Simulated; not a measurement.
Species: HS, net charge 0, doublet state. SMILES: [SH]
Structure (B3LYP-D3(BJ)/def2-TZVP minimum search):
```xyz
2

S      0.0000     0.0000    -0.0793
H      0.0000     0.0000     1.2681
```
Charge 0, spin multiplicity 2.

Wanted: enthalpy of formation at 298 K, in kcal/mol. Set-up: open shells spin-unrestricted; LANL2DZ with its own core potentials from Na on; non-relativistic; spin-orbit terms left out. Ab initio and DFT rows: single points at B3LYP-D3(BJ) geometries, with unscaled harmonic terms from B3LYP/6-31G* at its own minima, enthalpies of formation by atomisation with measured atoms.

```tsv
species	coefficient	E at B3LYP/LANL2DZ, Eh	E at B3LYP/def2-TZVPD, Eh	H(298 K) - E, kcal/mol
[SH] (HS)	+1	-10.65724	-398.77547	5.89
H atom	-1	-0.49891	-0.50215	-
S atom	-1	-10.03845	-398.13302	-
```

The atoms take no thermal term, since their enthalpies of formation at 0 K are used: the result is the sum of coefficient times E, plus the molecule's thermal term, plus number times (enthalpy of formation minus H(298) - H(0)) over the atoms. Measured values of the atoms (G2/97 table in ASE), kcal/mol:

```json
[
 {"atom": "H", "number": "1", "enthalpy of formation of the gas at 0 K": "51.63", "H(298) - H(0) of the element's standard state": "1.01"},
 {"atom": "S", "number": "1", "enthalpy of formation of the gas at 0 K": "65.66", "H(298) - H(0) of the element's standard state": "1.05"}
]
```

Measured values: G2/97 table in ASE (Curtiss et al.); they hold spin-orbit and core effects, anharmonicity.  Value to compare with, the measured value: 34.2 kcal/mol. 1 Eh = 627.5095 kcal/mol.

Task: Work the quantity out at each level, and compare with the measured value.

Result: 
- B3LYP/LANL2DZ: the sum of coefficient times E is -0.11988 Eh, or -75.23 kcal/mol; the thermal terms add 5.89; the atoms' measured terms add 115.23. Result: 45.9 kcal/mol. Its error against the measured value is 11.7 kcal/mol.
- B3LYP/def2-TZVPD: the sum of coefficient times E is -0.14030 Eh, or -88.04 kcal/mol; the thermal terms add 5.89; the atoms' measured terms add 115.23. Result: 33.1 kcal/mol. Its error against the measured value is -1.1 kcal/mol.
